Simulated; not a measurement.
Data:

Ge (diamond, Fd-3m), a = 5.676 Å, b = 5.676 Å, c = 5.676 Å, α = 90.00°, β = 90.00°, γ = 90.00°; the cell used has 2 atoms.

This is the PBEsol-relaxed structure.

Problem. All from DFT-PBEsol with PAW potentials, unless another level is named. Estimate the Hill bulk and shear moduli.

Solution. 67.3 and 47.4 GPa.

Problem. Give the elastic constants (relaxed ions, GPa).

Solution. C11 = 114, C12 = 43.8, C44 = 57.9.

Symmetry was held in the PBEsol relaxation. The measured gap is 0.79 eV (static lattice; measured zero-point renormalisation of 52 meV added back; as given in Anna Miglio, Véronique Brousseau-Couture, Emile Godbout et al., npj Computational Materials (2020), arXiv:2011.12765), which this level misses. As this level gives no gap, shear constants depend on the k-mesh and smearing (Fermi–Dirac, 0.1 eV here).

Potentials: the later of the program's two PAW sets.
